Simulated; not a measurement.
Chalcopyrite AgGaS₂ was calculated with PBE (plane waves, PAW).

Run with plane-wave cutoff 520 eV, 8×8×8 k mesh, Fermi–Dirac smearing 0.01 eV, no spin polarisation, scalar-relativistic PAW data made under PBE.

The cell is scaled about its equilibrium volume:

Shape and atoms are relaxed at each volume.

```tsv
V (Å³/atom)	P (GPa)	direct gap at Γ (eV)	c (Å)	a (Å)
21.250	2.72	1.039	10.442	5.706
21.693	1.28	0.976	10.535	5.740
22.135	0.00	0.916	10.622	5.774
22.578	-1.14	0.861	10.709	5.808
23.021	-2.16	0.809	10.790	5.843
```

A straight line through the gaps at Γ against ln V gives a volume deformation potential dE_g(Γ)/d ln V of -2.9 eV: the gap at Γ widens under compression.

Measured, for comparison: band gap 2.73 eV (temperature not stated, not corrected to a static lattice, direct or pseudo-direct at Γ; as tabulated in Ghosh et al. (2024), arXiv:2401.16805).

Note: the bulk modulus comes from volumes at which shape and atoms were relaxed.

Spin–orbit coupling is not included.

The program is an electronic-structure code.
